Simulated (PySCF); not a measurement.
**C2H2B: levels of theory**

Aim: for C2H2B, compare levels of theory; the runs are relaxation and vibrations and intensities.

Computed with PySCF 2.14.0 (relaxation, b3lyp, aug-cc-pvtz, and further levels as typed in the inputs, unless a step's input says otherwise).

### 1 The starting structure

Bond lengths: B1–C2 1.400 Å, C2–C3 1.240 Å, C3–H4 1.060 Å, B1–H5 1.172 Å. Angles: B1–C2–C3 180.0°, C2–B1–H5 140.2°, C2–C3–H4 180.0°.

Coordinates:

```xyz
5

B     0.0000    0.0000    0.0000
C     1.4000    0.0000    0.0000
C     2.6400    0.0000    0.0000
H     3.7000    0.0000    0.0000
H    -0.9000    0.7500    0.0000
```

### 2 Relaxation: C2H2B

The input, run.py:

```python
from pyscf import gto, dft
from pyscf.geomopt.geometric_solver import optimize
mol = gto.M(atom="mol.xyz", basis="aug-cc-pvtz", spin=1, verbose=4)
mf = dft.UKS(mol, xc="b3lyp").density_fit().run(conv_tol=1e-9)
for i in range(6):  # look for a lower solution of the same spin
    mo, _, ok, _ = mf.stability(return_status=True)
    if ok: break
    mf.kernel(mf.make_rdm1(mo, mf.mo_occ))
print(f"converged SCF energy = {mf.e_tot:.10f}, stable: {ok}")
mf = mf.newton()  # steadier than the usual iterations for open shells
m = optimize(mf, maxsteps=60)
print("optimised structure (A):")
for k in range(m.natm): print(m.atom_symbol(k), *(f"{x:.8f}" for x in m.atom_coords(unit="A")[k]))
```

The run is started by

```sh
python run.py
```

Output:

```text
[INPUT] num. atoms = 5
[INPUT] num. electrons = 19
[INPUT] charge = 0
[INPUT] spin (= nelec alpha-beta = 2S) = 1
[INPUT] symmetry False subgroup None
[INPUT] Mole.unit = angstrom
[INPUT] Symbol           X                Y                Z      unit          X                Y                Z       unit  Magmom
[INPUT]  1 B      0.000000000000   0.000000000000   0.000000000000 AA    0.000000000000   0.000000000000   0.000000000000 Bohr   0.0
[INPUT]  2 C      1.400000000000   0.000000000000   0.000000000000 AA    2.645616574391   0.000000000000   0.000000000000 Bohr   0.0
[INPUT]  3 C      2.640000000000   0.000000000000   0.000000000000 AA    4.988876968852   0.000000000000   0.000000000000 Bohr   0.0
[INPUT]  4 H      3.700000000000   0.000000000000   0.000000000000 AA    6.991986660891   0.000000000000   0.000000000000 Bohr   0.0
[INPUT]  5 H     -0.900000000000   0.750000000000   0.000000000000 AA   -1.700753512109   1.417294593424   0.000000000000 Bohr   0.0

nuclear repulsion = 42.3689012337581
number of shells = 57
number of NR pGTOs = 224
number of NR cGTOs = 184
basis = aug-cc-pvtz
ecp = {}

******** <class 'pyscf.df.df_jk.DFUKS'> ********
method = DFUKS
initial guess = minao
damping factor = 0
level_shift factor = 0
DIIS = <class 'pyscf.scf.diis.CDIIS'>
diis_start_cycle = 1
diis_space = 8
diis_damp = 0
SCF conv_tol = 1e-09
SCF conv_tol_grad = None
SCF max_cycles = 50
direct_scf = False
number electrons alpha = 10  beta = 9
XC library pyscf.dft.libxc version 7.0.0
    S. Lehtola, C. Steigemann, M. J.T. Oliveira, and M. A.L. Marques.,  SoftwareX 7, 1–5 (2018)
XC functionals = b3lyp
    P. J. Stephens, F. J. Devlin, C. F. Chabalowski, and M. J. Frisch.,  J. Phys. Chem. 98, 11623 (1994)
radial grids:
    Treutler-Ahlrichs [JCP 102, 346 (1995); DOI:10.1063/1.469408] (M4) radial grids

becke partition: Becke, JCP 88, 2547 (1988); DOI:10.1063/1.454033
pruning grids: <function nwchem_prune at 0xf5b0b46e00e0>
grids dens level: 3
symmetrized grids: False
atomic radii adjust function: <function treutler_atomic_radii_adjust at 0xf5b0b46e07c0>
small_rho_cutoff = 0
Set gradient conv threshold to 3.16228e-05
tot grids = 61904
******** <class 'pyscf.df.df.DF'> ********
auxbasis = aug-cc-pvtz-jkfit
init E= -102.381847169041
[... the frontier-level lines of each cycle are left out ...]


cycle= 1 E= -102.117060774833  delta_E= 0.265  |g|= 0.258  |ddm|= 1.92
cycle= 2 E= -102.077360604141  delta_E= 0.0397  |g|= 0.373  |ddm|= 0.726
cycle= 3 E= -102.149434862912  delta_E= -0.0721  |g|= 0.098  |ddm|= 0.283
cycle= 4 E= -102.154057313524  delta_E= -0.00462  |g|= 0.038  |ddm|= 0.0877
cycle= 5 E= -102.155037192337  delta_E= -0.00098  |g|= 0.0067  |ddm|= 0.0491
cycle= 6 E= -102.155082943267  delta_E= -4.58e-05  |g|= 0.00197  |ddm|= 0.00948
cycle= 7 E= -102.155090720008  delta_E= -7.78e-06  |g|= 0.000547  |ddm|= 0.00728
cycle= 8 E= -102.155091530288  delta_E= -8.1e-07  |g|= 0.000278  |ddm|= 0.00149
cycle= 9 E= -102.155091867164  delta_E= -3.37e-07  |g|= 0.000118  |ddm|= 0.00112
cycle= 10 E= -102.155091935198  delta_E= -6.8e-08  |g|= 4.49e-05  |ddm|= 0.000585
cycle= 11 E= -102.155091942449  delta_E= -7.25e-09  |g|= 1.56e-05  |ddm|= 0.000194
cycle= 12 E= -102.155091943086  delta_E= -6.37e-10  |g|= 1.4e-05  |ddm|= 5.46e-05
Extra cycle  E= -102.155091942796  delta_E= 2.9e-10  |g|= 2.97e-05  |ddm|= 2.95e-05
converged SCF energy = -102.155091942796  <S^2> = 0.76340435  2S+1 = 2.0133597
uhf_internal: lowest eigs of H = [0.03805413 0.18045661 0.23989961]
<class 'pyscf.df.df_jk.DFUKS'> wavefunction is stable in the internal stability analysis
converged SCF energy = -102.1550919428, stable: True
Create scanner for <class 'pyscf.df.grad.uks.Gradients'>
Create scanner for <class 'pyscf.soscf.newton_ah.SecondOrderDFUKS'>

Geometry optimization cycle 1
Cartesian coordinates (Angstrom)
 Atom        New coordinates             dX        dY        dZ
   B   0.000000   0.000000   0.000000    0.000000  0.000000  0.000000
   C   1.400000   0.000000   0.000000   -0.000000  0.000000  0.000000
   C   2.640000   0.000000   0.000000    0.000000  0.000000  0.000000
   H   3.700000   0.000000   0.000000    0.000000  0.000000  0.000000
   H  -0.900000   0.750000   0.000000    0.000000  0.000000  0.000000

WARN: Mole.unit (angstrom) is changed to Bohr

New geometry
   1 B      0.000000000000   0.000000000000   0.000000000000 AA    0.000000000000   0.000000000000   0.000000000000 Bohr
   2 C      1.400000000000   0.000000000000   0.000000000000 AA    2.645616574391   0.000000000000   0.000000000000 Bohr
   3 C      2.640000000000   0.000000000000   0.000000000000 AA    4.988876968852   0.000000000000   0.000000000000 Bohr
   4 H      3.700000000000   0.000000000000   0.000000000000 AA    6.991986660891   0.000000000000   0.000000000000 Bohr
   5 H     -0.900000000000   0.750000000000   0.000000000000 AA   -1.700753512109   1.417294593424   0.000000000000 Bohr

******** <class 'pyscf.scf.hf.SecondOrderDFUKS_Scanner'> ********
method = SecondOrderDFUKS_Scanner
initial guess = minao
damping factor = 0
level_shift factor = 0
DIIS = <class 'pyscf.scf.diis.CDIIS'>
diis_start_cycle = 1
diis_space = 8
diis_damp = 0
SCF conv_tol = 1e-09
SCF conv_tol_grad = None
SCF max_cycles = 50
direct_scf = False
number electrons alpha = 10  beta = 9
XC library pyscf.dft.libxc version 7.0.0
    S. Lehtola, C. Steigemann, M. J.T. Oliveira, and M. A.L. Marques.,  SoftwareX 7, 1–5 (2018)
XC functionals = b3lyp
    P. J. Stephens, F. J. Devlin, C. F. Chabalowski, and M. J. Frisch.,  J. Phys. Chem. 98, 11623 (1994)
radial grids:
    Treutler-Ahlrichs [JCP 102, 346 (1995); DOI:10.1063/1.469408] (M4) radial grids

becke partition: Becke, JCP 88, 2547 (1988); DOI:10.1063/1.454033
pruning grids: <function nwchem_prune at 0xf5b0b46e00e0>
grids dens level: 3
symmetrized grids: False
atomic radii adjust function: <function treutler_atomic_radii_adjust at 0xf5b0b46e07c0>
small_rho_cutoff = 0
******** <class 'pyscf.df.df_jk.DFUKS'> Newton solver flags ********
SCF tol = 1e-09
conv_tol_grad = None
max. SCF cycles = 50
direct_scf = False
max_cycle_inner = 12
max_stepsize = 0.05
ah_start_tol = 1e+09
ah_level_shift = 0
ah_conv_tol = 1e-12
ah_lindep = 1e-14
ah_start_cycle = 1
ah_max_cycle = 40
ah_grad_trust_region = 2.5
kf_interval = 4
kf_trust_region = 5
canonicalization = True
Set conv_tol_grad to 3.16228e-05
tot grids = 61904
******** <class 'pyscf.df.df.DF'> ********
auxbasis = aug-cc-pvtz-jkfit
Initial guess E= -102.155091940191  |g|= 7.56324e-05
macro= 0  E= -102.155091943257  delta_E= -3.06662e-09  |g|= 7.56324e-05  1 KF 3 JK
macro= 1  E= -102.155091943257  delta_E= 5.68434e-14  |g|= 8.24008e-06  1 KF 2 JK
Canonicalize SCF orbitals
macro X = 2  E=-102.155091943257  |g|= 8.24008e-06  total 3 KF 8 JK
converged SCF energy = -102.155091943257  <S^2> = 0.76340372  2S+1 = 2.0133591

******** <class 'pyscf.grad.rhf.Gradients_Scanner'> for <class 'pyscf.scf.hf.SecondOrderDFUKS_Scanner'> ********
unit = Eh/Bohr
grid_response = False
--------------- SecondOrderDFUKS_Scanner gradients ---------------
         x                y                z
0 B     0.0266985646    -0.0008812067    -0.0000000000
1 C    -0.0558710203    -0.0027572566     0.0000000000
2 C     0.0282613021     0.0017438847     0.0000000000
3 H    -0.0022754999     0.0007280396     0.0000000000
4 H     0.0031847760     0.0011677838    -0.0000000000
----------------------------------------------
cycle 1: E = -102.155091943  dE = -102.155  norm(grad) = 0.0682768

Geometry optimization cycle 2
Cartesian coordinates (Angstrom)
 Atom        New coordinates             dX        dY        dZ
   B  -0.007283   0.018761   0.000000   -0.007283  0.018761  0.000000
   C   1.427339   0.029774   0.000000    0.027339  0.029774  0.000000
   C   2.651262   0.003657  -0.000000    0.011262  0.003657 -0.000000
   H   3.713894  -0.028716  -0.000000    0.013894 -0.028716 -0.000000
   H  -0.945112   0.726457   0.000000   -0.045112 -0.023543  0.000000
New geometry
   1 B     -0.007283013081   0.018761165166   0.000000000000 AA   -0.013762900085   0.035453463941   0.000000000000 Bohr
[... 428 lines left out ...]
diis_damp = 0
SCF conv_tol = 1e-09
SCF conv_tol_grad = None
SCF max_cycles = 50
direct_scf = False
number electrons alpha = 10  beta = 9
XC library pyscf.dft.libxc version 7.0.0
    S. Lehtola, C. Steigemann, M. J.T. Oliveira, and M. A.L. Marques.,  SoftwareX 7, 1–5 (2018)
XC functionals = b3lyp
    P. J. Stephens, F. J. Devlin, C. F. Chabalowski, and M. J. Frisch.,  J. Phys. Chem. 98, 11623 (1994)
radial grids:
    Treutler-Ahlrichs [JCP 102, 346 (1995); DOI:10.1063/1.469408] (M4) radial grids

becke partition: Becke, JCP 88, 2547 (1988); DOI:10.1063/1.454033
pruning grids: <function nwchem_prune at 0xf5b0b46e00e0>
grids dens level: 3
symmetrized grids: False
atomic radii adjust function: <function treutler_atomic_radii_adjust at 0xf5b0b46e07c0>
small_rho_cutoff = 0
******** <class 'pyscf.df.df_jk.DFUKS'> Newton solver flags ********
SCF tol = 1e-09
conv_tol_grad = None
max. SCF cycles = 50
direct_scf = False
max_cycle_inner = 12
max_stepsize = 0.05
ah_start_tol = 1e+09
ah_level_shift = 0
ah_conv_tol = 1e-12
ah_lindep = 1e-14
ah_start_cycle = 1
ah_max_cycle = 40
ah_grad_trust_region = 2.5
kf_interval = 4
kf_trust_region = 5
canonicalization = True
Set conv_tol_grad to 3.16228e-05
tot grids = 61904
******** <class 'pyscf.df.df.DF'> ********
auxbasis = aug-cc-pvtz-jkfit
Initial guess E= -102.157143496052  |g|= 0.000434263
macro= 0  E= -102.157143664116  delta_E= -1.68064e-07  |g|= 7.18768e-05  2 KF 7 JK
macro= 1  E= -102.157143664117  delta_E= -1.7053e-13  |g|= 6.58439e-06  1 KF 2 JK
Canonicalize SCF orbitals
macro X = 2  E=-102.157143664117  |g|= 6.58439e-06  total 4 KF 12 JK
converged SCF energy = -102.157143664117  <S^2> = 0.76155393  2S+1 = 2.0115207

******** <class 'pyscf.grad.rhf.Gradients_Scanner'> for <class 'pyscf.scf.hf.SecondOrderDFUKS_Scanner'> ********
unit = Eh/Bohr
grid_response = False
--------------- SecondOrderDFUKS_Scanner gradients ---------------
         x                y                z
0 B     0.0003487024    -0.0000771596     0.0000000000
1 C    -0.0006116815    -0.0000140810    -0.0000000000
2 C     0.0002567305     0.0001975321     0.0000000000
3 H    -0.0000008675    -0.0001363918     0.0000000000
4 H     0.0000048116     0.0000303477    -0.0000000000
----------------------------------------------
cycle 7: E = -102.157143664  dE = -1.60778e-06  norm(grad) = 0.00079144

Geometry optimization cycle 8
Cartesian coordinates (Angstrom)
 Atom        New coordinates             dX        dY        dZ
   B  -0.005139   0.021229  -0.000000   -0.000191 -0.000269 -0.000000
   C   1.435297   0.073052  -0.000000   -0.000100 -0.001009 -0.000000
   C   2.655600   0.004943  -0.000000   -0.000243 -0.003258 -0.000000
   H   3.716499  -0.054424  -0.000000    0.000127  0.003174 -0.000000
   H  -0.960532   0.704911  -0.000000    0.000896  0.001313  0.000000
New geometry
   1 B     -0.005139265598   0.021229343191  -0.000000000000 AA   -0.009711804462   0.040117644435  -0.000000000000 Bohr
   2 C      1.435297230721   0.073051825568  -0.000000000000 AA    2.712318673409   0.138047943223  -0.000000000000 Bohr
   3 C      2.655600429783   0.004943205911  -0.000000000000 AA    5.018357508567   0.009341305349  -0.000000000000 Bohr
   4 H      3.716498951913  -0.054423984837  -0.000000000000 AA    7.023165161348  -0.102846425950  -0.000000000000 Bohr
   5 H     -0.960532062293   0.704911044777  -0.000000000000 AA   -1.815142531598   1.332088816809  -0.000000000000 Bohr

******** <class 'pyscf.scf.hf.SecondOrderDFUKS_Scanner'> ********
method = SecondOrderDFUKS_Scanner
initial guess = minao
damping factor = 0
level_shift factor = 0
DIIS = <class 'pyscf.scf.diis.CDIIS'>
diis_start_cycle = 1
diis_space = 8
diis_damp = 0
SCF conv_tol = 1e-09
SCF conv_tol_grad = None
SCF max_cycles = 50
direct_scf = False
number electrons alpha = 10  beta = 9
XC library pyscf.dft.libxc version 7.0.0
    S. Lehtola, C. Steigemann, M. J.T. Oliveira, and M. A.L. Marques.,  SoftwareX 7, 1–5 (2018)
XC functionals = b3lyp
    P. J. Stephens, F. J. Devlin, C. F. Chabalowski, and M. J. Frisch.,  J. Phys. Chem. 98, 11623 (1994)
radial grids:
    Treutler-Ahlrichs [JCP 102, 346 (1995); DOI:10.1063/1.469408] (M4) radial grids

becke partition: Becke, JCP 88, 2547 (1988); DOI:10.1063/1.454033
pruning grids: <function nwchem_prune at 0xf5b0b46e00e0>
grids dens level: 3
symmetrized grids: False
atomic radii adjust function: <function treutler_atomic_radii_adjust at 0xf5b0b46e07c0>
small_rho_cutoff = 0
******** <class 'pyscf.df.df_jk.DFUKS'> Newton solver flags ********
SCF tol = 1e-09
conv_tol_grad = None
max. SCF cycles = 50
direct_scf = False
max_cycle_inner = 12
max_stepsize = 0.05
ah_start_tol = 1e+09
ah_level_shift = 0
ah_conv_tol = 1e-12
ah_lindep = 1e-14
ah_start_cycle = 1
ah_max_cycle = 40
ah_grad_trust_region = 2.5
kf_interval = 4
kf_trust_region = 5
canonicalization = True
Set conv_tol_grad to 3.16228e-05
tot grids = 61904
******** <class 'pyscf.df.df.DF'> ********
auxbasis = aug-cc-pvtz-jkfit
Initial guess E= -102.157144766196  |g|= 0.000483368
macro= 0  E= -102.157144989852  delta_E= -2.23656e-07  |g|= 7.22841e-05  2 KF 7 JK
macro= 1  E= -102.157144989852  delta_E= -1.7053e-13  |g|= 7.86089e-06  1 KF 2 JK
Canonicalize SCF orbitals
macro X = 2  E=-102.157144989852  |g|= 7.86089e-06  total 4 KF 12 JK
converged SCF energy = -102.157144989852  <S^2> = 0.76154951  2S+1 = 2.0115164

******** <class 'pyscf.grad.rhf.Gradients_Scanner'> for <class 'pyscf.scf.hf.SecondOrderDFUKS_Scanner'> ********
unit = Eh/Bohr
grid_response = False
--------------- SecondOrderDFUKS_Scanner gradients ---------------
         x                y                z
0 B     0.0003651431    -0.0000920861    -0.0000000000
1 C    -0.0006236747     0.0000492571     0.0000000000
2 C     0.0002434805     0.0000504805    -0.0000000000
3 H     0.0000029355    -0.0000516189     0.0000000000
4 H     0.0000098589     0.0000442157    -0.0000000000
----------------------------------------------
cycle 8: E = -102.15714499  dE = -1.32574e-06  norm(grad) = 0.000774443

Geometry optimization cycle 9
Cartesian coordinates (Angstrom)
 Atom        New coordinates             dX        dY        dZ
   B  -0.005352   0.021327  -0.000000   -0.000213  0.000098 -0.000000
   C   1.435476   0.072331  -0.000000    0.000179 -0.000721  0.000000
   C   2.655610   0.003218  -0.000000    0.000010 -0.001725  0.000000
   H   3.716683  -0.052749  -0.000000    0.000185  0.001675  0.000000
   H  -0.960339   0.705548  -0.000000    0.000193  0.000637 -0.000000
New geometry
   1 B     -0.005352063253   0.021327069225  -0.000000000000 AA   -0.010113933750   0.040302319874  -0.000000000000 Bohr
   2 C      1.435475999555   0.072330968740  -0.000000000000 AA    2.712656497546   0.136685721243  -0.000000000000 Bohr
   3 C      2.655609992047   0.003218120227  -0.000000000000 AA    5.018375578628   0.006081365865  -0.000000000000 Bohr
   4 H      3.716683465992  -0.052749099501  -0.000000000000 AA    7.023513842424  -0.099681351374  -0.000000000000 Bohr
   5 H     -0.960338618621   0.705547590652  -0.000000000000 AA   -1.814776976037   1.333291714178  -0.000000000000 Bohr

******** <class 'pyscf.scf.hf.SecondOrderDFUKS_Scanner'> ********
method = SecondOrderDFUKS_Scanner
initial guess = minao
damping factor = 0
level_shift factor = 0
DIIS = <class 'pyscf.scf.diis.CDIIS'>
diis_start_cycle = 1
diis_space = 8
diis_damp = 0
SCF conv_tol = 1e-09
SCF conv_tol_grad = None
SCF max_cycles = 50
direct_scf = False
number electrons alpha = 10  beta = 9
XC library pyscf.dft.libxc version 7.0.0
    S. Lehtola, C. Steigemann, M. J.T. Oliveira, and M. A.L. Marques.,  SoftwareX 7, 1–5 (2018)
XC functionals = b3lyp
    P. J. Stephens, F. J. Devlin, C. F. Chabalowski, and M. J. Frisch.,  J. Phys. Chem. 98, 11623 (1994)
radial grids:
    Treutler-Ahlrichs [JCP 102, 346 (1995); DOI:10.1063/1.469408] (M4) radial grids

becke partition: Becke, JCP 88, 2547 (1988); DOI:10.1063/1.454033
pruning grids: <function nwchem_prune at 0xf5b0b46e00e0>
grids dens level: 3
symmetrized grids: False
atomic radii adjust function: <function treutler_atomic_radii_adjust at 0xf5b0b46e07c0>
small_rho_cutoff = 0
******** <class 'pyscf.df.df_jk.DFUKS'> Newton solver flags ********
SCF tol = 1e-09
conv_tol_grad = None
max. SCF cycles = 50
direct_scf = False
max_cycle_inner = 12
max_stepsize = 0.05
ah_start_tol = 1e+09
ah_level_shift = 0
ah_conv_tol = 1e-12
ah_lindep = 1e-14
ah_start_cycle = 1
ah_max_cycle = 40
ah_grad_trust_region = 2.5
kf_interval = 4
kf_trust_region = 5
canonicalization = True
Set conv_tol_grad to 3.16228e-05
tot grids = 61904
******** <class 'pyscf.df.df.DF'> ********
auxbasis = aug-cc-pvtz-jkfit
Initial guess E= -102.157145327846  |g|= 0.000305791
macro= 0  E= -102.157145406698  delta_E= -7.88519e-08  |g|= 4.38682e-05  2 KF 7 JK
macro= 1  E= -102.157145406698  delta_E= 1.98952e-13  |g|= 6.8194e-06  1 KF 2 JK
Canonicalize SCF orbitals
macro X = 2  E=-102.157145406698  |g|= 6.8194e-06  total 4 KF 12 JK
converged SCF energy = -102.157145406698  <S^2> = 0.76153499  2S+1 = 2.0115019

******** <class 'pyscf.grad.rhf.Gradients_Scanner'> for <class 'pyscf.scf.hf.SecondOrderDFUKS_Scanner'> ********
unit = Eh/Bohr
grid_response = False
--------------- SecondOrderDFUKS_Scanner gradients ---------------
         x                y                z
0 B     0.0001413628    -0.0000431271     0.0000000000
1 C    -0.0002399677     0.0000329143     0.0000000000
2 C     0.0000886549    -0.0000091457     0.0000000000
3 H     0.0000022418    -0.0000031254     0.0000000000
4 H     0.0000054692     0.0000227220     0.0000000000
----------------------------------------------
cycle 9: E = -102.157145407  dE = -4.16845e-07  norm(grad) = 0.000298355
optimised structure (A):
B -0.00535206 0.02132707 -0.00000000
C 1.43547600 0.07233097 -0.00000000
C 2.65560999 0.00321812 -0.00000000
H 3.71668347 -0.05274910 -0.00000000
H -0.96033862 0.70554759 -0.00000000
```

It took 4.8 min on 4 threads of Arm Neoverse N1, shared host.

(Continued in part 2 of 4.)
